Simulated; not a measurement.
# N₂H₃ (doublet): PBE, BLYP, r2SCAN, B97M-V, PBE0, B3LYP, wB97M-V, B2PLYP over vertical spin and charge gaps, def2-QZVPP, part 2 of 3

Gaussian basis; def2-QZVPP, all electrons in the functionals, frozen cores in the correlation of double hybrids and RPA.

## Step 14: B97M-V, charge 0, doublet

in.yaml

```yaml
crystal:
  periodic: [false, false, false]
  atoms:
    - {symbol: N, position_ang: [-0.060277, -0.053084, 0.622021]}
    - {symbol: N, position_ang: [0.034117, 0.122863, -0.700923]}
    - {symbol: H, position_ang: [0.213328, -0.927712, 1.050447]}
    - {symbol: H, position_ang: [0.166554, 0.767486, 1.160673]}
    - {symbol: H, position_ang: [-0.016346, -0.809450, -1.114669]}
basis:
  gaussian: {orbitals: "def2-QZVPP.json"}
magnetization: {spin_polarized: true, initial_magnetization: 1}
hamiltonian: {xc: {name: B97M-V}}
```

Started as:

```bash
$ dft run in.yaml --threads 1 --pin off --events-out ev --progress --plain --max-ram 2393MiB
```

The log of the run (excerpt; [...] marks lines left out):

```text
Functional definition: B97M-V
  name "B97M-V"
  cite "Mardirossian & Head-Gordon, J. Chem. Phys. 142, 074111 (2015) doi:10.1063/1.4907719"
  cite "Becke, J. Chem. Phys. 107, 8554 (1997) doi:10.1063/1.475007"
  cite "Vydrov & Van Voorhis, J. Chem. Phys. 133, 244103 (2010) doi:10.1063/1.3521275"
  # Of w^i u^j: cxij and so on, Table III.
[...]
  gx(w, u) = cx00 + cx01*u + cx02*u^2 + (cx10 + cx11*u)*w
[...]
  gos(w, u) = cos00 + cos01*u + cos03*u^3 + cos10*w + cos32*w^3*u^2
[...]
      + integral(e_c_pw_mod_opposite_spin*gos(b97_w_opposite, b97_u_opposite)) + vv10(b, c)
540 factors; their error is unknown
[...]
mean field -3027.60055758 eV, -111.2622683099 hartree, gradient 8.4e-5 eV, S^2 0.755045; 0 other end points of the search recorded, 0 dependent functions left out
reference -3027.60060345 eV, -111.2622699955 hartree; 9, 8 occupied and 195, 196 virtual orbitals, 540 factors
Total energy: -3027.60060345 eV, -111.2622699955 hartree
```

Wall time 20 s (1 thread of Arm Neoverse N1, shared host); peak memory 0.35 GiB.

From the report: ⟨S²⟩ of the determinant 0.755 (pure doublet: 0.75).

## Step 15: B97M-V, charge 0, quartet

Changes to in.yaml since step 14:

```diff
@@ -10,3 +10,3 @@
   gaussian: {orbitals: "def2-QZVPP.json"}
-magnetization: {spin_polarized: true, initial_magnetization: 1}
+magnetization: {spin_polarized: true, initial_magnetization: 3}
 hamiltonian: {xc: {name: B97M-V}}
```

The command is unchanged.

The log of the run (excerpt; [...] marks lines left out):

```text
Functional definition: B97M-V
  name "B97M-V"
  cite "Mardirossian & Head-Gordon, J. Chem. Phys. 142, 074111 (2015) doi:10.1063/1.4907719"
  cite "Becke, J. Chem. Phys. 107, 8554 (1997) doi:10.1063/1.475007"
  cite "Vydrov & Van Voorhis, J. Chem. Phys. 133, 244103 (2010) doi:10.1063/1.3521275"
  # Of w^i u^j: cxij and so on, Table III.
[...]
  gx(w, u) = cx00 + cx01*u + cx02*u^2 + (cx10 + cx11*u)*w
[...]
  gos(w, u) = cos00 + cos01*u + cos03*u^3 + cos10*w + cos32*w^3*u^2
[...]
      + integral(e_c_pw_mod_opposite_spin*gos(b97_w_opposite, b97_u_opposite)) + vv10(b, c)
540 factors; their error is unknown
[...]
mean field -3020.78113492 eV, -111.0116591491 hartree, gradient 2.2e-5 eV, S^2 3.757211; 3 other end points of the search recorded, 0 dependent functions left out
reference -3020.78118711 eV, -111.0116610671 hartree; 10, 7 occupied and 194, 197 virtual orbitals, 540 factors
Total energy: -3020.78118711 eV, -111.0116610671 hartree
```

It took 33 s on 1 thread of Arm Neoverse N1, shared host; peak memory 0.38 GiB.

From the report: ⟨S²⟩ of the determinant 3.757 (pure quartet: 3.75).

From charge 0, doublet: +658.0 kJ/mol.

## Step 16: B97M-V, charge 1, singlet

Changes to in.yaml since step 15:

```diff
@@ -10,3 +10,4 @@
   gaussian: {orbitals: "def2-QZVPP.json"}
-magnetization: {spin_polarized: true, initial_magnetization: 3}
+total_charge: 1
+magnetization: {spin_polarized: true, initial_magnetization: 0}
 hamiltonian: {xc: {name: B97M-V}}
```

Launched as before.

The log of the run (excerpt; [...] marks lines left out):

```text
Functional definition: B97M-V
  name "B97M-V"
  cite "Mardirossian & Head-Gordon, J. Chem. Phys. 142, 074111 (2015) doi:10.1063/1.4907719"
  cite "Becke, J. Chem. Phys. 107, 8554 (1997) doi:10.1063/1.475007"
  cite "Vydrov & Van Voorhis, J. Chem. Phys. 133, 244103 (2010) doi:10.1063/1.3521275"
  # Of w^i u^j: cxij and so on, Table III.
[...]
  gx(w, u) = cx00 + cx01*u + cx02*u^2 + (cx10 + cx11*u)*w
[...]
  gos(w, u) = cos00 + cos01*u + cos03*u^3 + cos10*w + cos32*w^3*u^2
[...]
      + integral(e_c_pw_mod_opposite_spin*gos(b97_w_opposite, b97_u_opposite)) + vv10(b, c)
540 factors; their error is unknown
[...]
mean field -3019.26135534 eV, -110.9558082798 hartree, gradient 7.7e-5 eV, S^2 0.000000; 1 other end points of the search recorded, 0 dependent functions left out
reference -3019.26139236 eV, -110.9558096403 hartree; 8, 8 occupied and 196, 196 virtual orbitals, 540 factors
Total energy: -3019.26139236 eV, -110.9558096403 hartree
```

Run time: 21 s. Hardware: 1 thread of Arm Neoverse N1, shared host; peak memory 0.35 GiB.

From the report: ⟨S²⟩ of the determinant 0.000 (pure singlet: 0.00).

From charge 0, doublet: +804.6 kJ/mol.

## Step 17: B97M-V, charge 1, triplet

Changes to in.yaml since step 16:

```diff
@@ -11,3 +11,3 @@
 total_charge: 1
-magnetization: {spin_polarized: true, initial_magnetization: 0}
+magnetization: {spin_polarized: true, initial_magnetization: 2}
 hamiltonian: {xc: {name: B97M-V}}
```

Same command.

The log of the run (excerpt; [...] marks lines left out):

```text
Functional definition: B97M-V
  name "B97M-V"
  cite "Mardirossian & Head-Gordon, J. Chem. Phys. 142, 074111 (2015) doi:10.1063/1.4907719"
  cite "Becke, J. Chem. Phys. 107, 8554 (1997) doi:10.1063/1.475007"
  cite "Vydrov & Van Voorhis, J. Chem. Phys. 133, 244103 (2010) doi:10.1063/1.3521275"
  # Of w^i u^j: cxij and so on, Table III.
[...]
  gx(w, u) = cx00 + cx01*u + cx02*u^2 + (cx10 + cx11*u)*w
[...]
  gos(w, u) = cos00 + cos01*u + cos03*u^3 + cos10*w + cos32*w^3*u^2
[...]
      + integral(e_c_pw_mod_opposite_spin*gos(b97_w_opposite, b97_u_opposite)) + vv10(b, c)
540 factors; their error is unknown
[...]
mean field -3016.79084492 eV, -110.8650186964 hartree, gradient 5.1e-5 eV, S^2 2.007813; 2 other end points of the search recorded, 0 dependent functions left out
reference -3016.79088285 eV, -110.8650200903 hartree; 9, 7 occupied and 195, 197 virtual orbitals, 540 factors
Total energy: -3016.79088285 eV, -110.8650200903 hartree
```

It took 23 s on 1 thread of Arm Neoverse N1, shared host; peak memory 0.35 GiB.

From the report: ⟨S²⟩ of the determinant 2.008 (pure triplet: 2.00).

From charge 0, doublet: +1043.0 kJ/mol.

## Step 18: PBE0, charge 0, doublet

Changes to in.yaml since step 17:

```diff
@@ -10,4 +10,4 @@
   gaussian: {orbitals: "def2-QZVPP.json"}
-total_charge: 1
-magnetization: {spin_polarized: true, initial_magnetization: 2}
-hamiltonian: {xc: {name: B97M-V}}
+magnetization: {spin_polarized: true, initial_magnetization: 1}
+hamiltonian: {xc: {name: PBE0}}
+output: {orbitals: {seedname: orbitals}}
```

The command is unchanged.

The log of the run (excerpt; [...] marks lines left out):

```text
Functional definition: PBE0
  name "PBE0"
  cite "Adamo & Barone, J. Chem. Phys. 110, 6158 (1999) doi:10.1063/1.478522"
  cite "Perdew, Burke & Ernzerhof, Phys. Rev. Lett. 77, 3865 (1996) doi:10.1103/PhysRevLett.77.3865"
  parent pbe
[...]
540 factors; their error is unknown
[...]
mean field -3024.80769496 eV, -111.1596325015 hartree, gradient 5.4e-5 eV, S^2 0.755057; 0 other end points of the search recorded, 0 dependent functions left out
reference -3024.80771857 eV, -111.1596333690 hartree; 9, 8 occupied and 195, 196 virtual orbitals, 540 factors
Total energy: -3024.80771857 eV, -111.1596333690 hartree
```

Run time: 8 s. Hardware: 1 thread of Arm Neoverse N1, shared host; peak memory 0.29 GiB.

From the report: ⟨S²⟩ of the determinant 0.755 (pure doublet: 0.75).

## Step 19: PBE0, charge 0, quartet

Changes to in.yaml since step 18:

```diff
@@ -10,3 +10,3 @@
   gaussian: {orbitals: "def2-QZVPP.json"}
-magnetization: {spin_polarized: true, initial_magnetization: 1}
+magnetization: {spin_polarized: true, initial_magnetization: 3}
 hamiltonian: {xc: {name: PBE0}}
```

Launched as before.

The log of the run (excerpt; [...] marks lines left out):

```text
Functional definition: PBE0
  name "PBE0"
  cite "Adamo & Barone, J. Chem. Phys. 110, 6158 (1999) doi:10.1063/1.478522"
  cite "Perdew, Burke & Ernzerhof, Phys. Rev. Lett. 77, 3865 (1996) doi:10.1103/PhysRevLett.77.3865"
  parent pbe
[...]
540 factors; their error is unknown
[...]
mean field -3018.04355162 eV, -110.9110548186 hartree, gradient 2.1e-5 eV, S^2 3.757464; 4 other end points of the search recorded, 0 dependent functions left out
reference -3018.04357952 eV, -110.9110558439 hartree; 10, 7 occupied and 194, 197 virtual orbitals, 540 factors
Total energy: -3018.04357952 eV, -110.9110558439 hartree
```

It took 13 s on 1 thread of Arm Neoverse N1, shared host; peak memory 0.29 GiB.

From the report: ⟨S²⟩ of the determinant 3.757 (pure quartet: 3.75).

From charge 0, doublet: +652.6 kJ/mol.

## Step 20: PBE0, charge 1, singlet

Changes to in.yaml since step 19:

```diff
@@ -10,3 +10,4 @@
   gaussian: {orbitals: "def2-QZVPP.json"}
-magnetization: {spin_polarized: true, initial_magnetization: 3}
+total_charge: 1
+magnetization: {spin_polarized: true, initial_magnetization: 0}
 hamiltonian: {xc: {name: PBE0}}
```

Launched as before.

The log of the run (excerpt; [...] marks lines left out):

```text
Functional definition: PBE0
  name "PBE0"
  cite "Adamo & Barone, J. Chem. Phys. 110, 6158 (1999) doi:10.1063/1.478522"
  cite "Perdew, Burke & Ernzerhof, Phys. Rev. Lett. 77, 3865 (1996) doi:10.1103/PhysRevLett.77.3865"
  parent pbe
[...]
540 factors; their error is unknown
[...]
mean field -3016.35890329 eV, -110.8491451345 hartree, gradient 1.4e-5 eV, S^2 0.000000; 2 other end points of the search recorded, 0 dependent functions left out
reference -3016.35892222 eV, -110.8491458301 hartree; 8, 8 occupied and 196, 196 virtual orbitals, 540 factors
Total energy: -3016.35892222 eV, -110.8491458301 hartree
```

It took 11 s on 1 thread of Arm Neoverse N1, shared host; peak memory 0.29 GiB.

From the report: ⟨S²⟩ of the determinant 0.000 (pure singlet: 0.00).

From charge 0, doublet: +815.2 kJ/mol.

## Step 21: PBE0, charge 1, triplet

Changes to in.yaml since step 20:

```diff
@@ -11,3 +11,3 @@
 total_charge: 1
-magnetization: {spin_polarized: true, initial_magnetization: 0}
+magnetization: {spin_polarized: true, initial_magnetization: 2}
 hamiltonian: {xc: {name: PBE0}}
```

The command is unchanged.

The log of the run (excerpt; [...] marks lines left out):

```text
Functional definition: PBE0
  name "PBE0"
  cite "Adamo & Barone, J. Chem. Phys. 110, 6158 (1999) doi:10.1063/1.478522"
  cite "Perdew, Burke & Ernzerhof, Phys. Rev. Lett. 77, 3865 (1996) doi:10.1103/PhysRevLett.77.3865"
  parent pbe
[...]
540 factors; their error is unknown
[...]
mean field -3014.09257197 eV, -110.7658589947 hartree, gradient 1.5e-5 eV, S^2 2.007269; 2 other end points of the search recorded, 0 dependent functions left out
reference -3014.09259152 eV, -110.7658597130 hartree; 9, 7 occupied and 195, 197 virtual orbitals, 540 factors
Total energy: -3014.09259152 eV, -110.7658597130 hartree
```

Wall time 9.5 s (1 thread of Arm Neoverse N1, shared host); peak memory 0.29 GiB.

From the report: ⟨S²⟩ of the determinant 2.007 (pure triplet: 2.00).

From charge 0, doublet: +1033.9 kJ/mol.

## Step 22: B3LYP, charge 0, doublet

Changes to in.yaml since step 21:

```diff
@@ -10,5 +10,3 @@
   gaussian: {orbitals: "def2-QZVPP.json"}
-total_charge: 1
-magnetization: {spin_polarized: true, initial_magnetization: 2}
-hamiltonian: {xc: {name: PBE0}}
-output: {orbitals: {seedname: orbitals}}
+magnetization: {spin_polarized: true, initial_magnetization: 1}
+hamiltonian: {xc: {name: B3LYP}}
```

Launched as before.

The log of the run (excerpt; [...] marks lines left out):

```text
Functional definition: B3LYP
  name "B3LYP"
  cite "Stephens, Devlin, Chabalowski & Frisch, J. Phys. Chem. 98, 11623 (1994) doi:10.1021/j100096a001"
  cite "Becke, Phys. Rev. A 38, 3098 (1988) doi:10.1103/PhysRevA.38.3098"
  cite "Lee, Yang & Parr, Phys. Rev. B 37, 785 (1988) doi:10.1103/PhysRevB.37.785"
  cite "Vosko, Wilk & Nusair, Can. J. Phys. 58, 1200 (1980) doi:10.1139/p80-159"
[...]
540 factors; their error is unknown
[...]
mean field -3028.40458071 eV, -111.2918156147 hartree, gradient 7.6e-5 eV, S^2 0.754582; 0 other end points of the search recorded, 0 dependent functions left out
reference -3028.40477061 eV, -111.2918225934 hartree; 9, 8 occupied and 195, 196 virtual orbitals, 540 factors
Total energy: -3028.40477061 eV, -111.2918225934 hartree
```

Wall time 7.5 s (1 thread of Arm Neoverse N1, shared host); peak memory 0.29 GiB.

From the report: ⟨S²⟩ of the determinant 0.755 (pure doublet: 0.75).

## Step 23: B3LYP, charge 0, quartet

Changes to in.yaml since step 22:

```diff
@@ -10,3 +10,3 @@
   gaussian: {orbitals: "def2-QZVPP.json"}
-magnetization: {spin_polarized: true, initial_magnetization: 1}
+magnetization: {spin_polarized: true, initial_magnetization: 3}
 hamiltonian: {xc: {name: B3LYP}}
```

The command is unchanged.

The log of the run (excerpt; [...] marks lines left out):

```text
Functional definition: B3LYP
  name "B3LYP"
  cite "Stephens, Devlin, Chabalowski & Frisch, J. Phys. Chem. 98, 11623 (1994) doi:10.1021/j100096a001"
  cite "Becke, Phys. Rev. A 38, 3098 (1988) doi:10.1103/PhysRevA.38.3098"
  cite "Lee, Yang & Parr, Phys. Rev. B 37, 785 (1988) doi:10.1103/PhysRevB.37.785"
  cite "Vosko, Wilk & Nusair, Can. J. Phys. 58, 1200 (1980) doi:10.1139/p80-159"
[...]
540 factors; their error is unknown
[...]
mean field -3021.61548926 eV, -111.0423211057 hartree, gradient 6.0e-5 eV, S^2 3.756912; 4 other end points of the search recorded, 0 dependent functions left out
reference -3021.61570044 eV, -111.0423288664 hartree; 10, 7 occupied and 194, 197 virtual orbitals, 540 factors
Total energy: -3021.61570044 eV, -111.0423288664 hartree
```

Wall time 11 s (1 thread of Arm Neoverse N1, shared host); peak memory 0.29 GiB.

From the report: ⟨S²⟩ of the determinant 3.757 (pure quartet: 3.75).

From charge 0, doublet: +655.0 kJ/mol.

## Step 24: B3LYP, charge 1, singlet

Changes to in.yaml since step 23:

```diff
@@ -10,3 +10,4 @@
   gaussian: {orbitals: "def2-QZVPP.json"}
-magnetization: {spin_polarized: true, initial_magnetization: 3}
+total_charge: 1
+magnetization: {spin_polarized: true, initial_magnetization: 0}
 hamiltonian: {xc: {name: B3LYP}}
```

Launched as before.

The log of the run (excerpt; [...] marks lines left out):

```text
Functional definition: B3LYP
  name "B3LYP"
  cite "Stephens, Devlin, Chabalowski & Frisch, J. Phys. Chem. 98, 11623 (1994) doi:10.1021/j100096a001"
  cite "Becke, Phys. Rev. A 38, 3098 (1988) doi:10.1103/PhysRevA.38.3098"
  cite "Lee, Yang & Parr, Phys. Rev. B 37, 785 (1988) doi:10.1103/PhysRevB.37.785"
  cite "Vosko, Wilk & Nusair, Can. J. Phys. 58, 1200 (1980) doi:10.1139/p80-159"
[...]
540 factors; their error is unknown
[...]
mean field -3019.94047659 eV, -110.9807655254 hartree, gradient 1.5e-5 eV, S^2 0.000000; 1 other end points of the search recorded, 0 dependent functions left out
reference -3019.94063658 eV, -110.9807714051 hartree; 8, 8 occupied and 196, 196 virtual orbitals, 540 factors
Total energy: -3019.94063658 eV, -110.9807714051 hartree
```

Run time: 9 s. Hardware: 1 thread of Arm Neoverse N1, shared host; peak memory 0.29 GiB.

From the report: ⟨S²⟩ of the determinant 0.000 (pure singlet: 0.00).

From charge 0, doublet: +816.7 kJ/mol.

## Step 25: B3LYP, charge 1, triplet

Changes to in.yaml since step 24:

```diff
@@ -11,3 +11,3 @@
 total_charge: 1
-magnetization: {spin_polarized: true, initial_magnetization: 0}
+magnetization: {spin_polarized: true, initial_magnetization: 2}
 hamiltonian: {xc: {name: B3LYP}}
```

Same command.

The log of the run (excerpt; [...] marks lines left out):

```text
Functional definition: B3LYP
  name "B3LYP"
  cite "Stephens, Devlin, Chabalowski & Frisch, J. Phys. Chem. 98, 11623 (1994) doi:10.1021/j100096a001"
  cite "Becke, Phys. Rev. A 38, 3098 (1988) doi:10.1103/PhysRevA.38.3098"
  cite "Lee, Yang & Parr, Phys. Rev. B 37, 785 (1988) doi:10.1103/PhysRevB.37.785"
  cite "Vosko, Wilk & Nusair, Can. J. Phys. 58, 1200 (1980) doi:10.1139/p80-159"
[...]
540 factors; their error is unknown
[...]
mean field -3017.54593200 eV, -110.8927676351 hartree, gradient 2.1e-5 eV, S^2 2.006388; 2 other end points of the search recorded, 0 dependent functions left out
reference -3017.54609655 eV, -110.8927736821 hartree; 9, 7 occupied and 195, 197 virtual orbitals, 540 factors
Total energy: -3017.54609655 eV, -110.8927736821 hartree
```

Wall time 9.5 s (1 thread of Arm Neoverse N1, shared host); peak memory 0.28 GiB.

From the report: ⟨S²⟩ of the determinant 2.006 (pure triplet: 2.00).

From charge 0, doublet: +1047.7 kJ/mol.

(Part 2 of 3 ends here.)
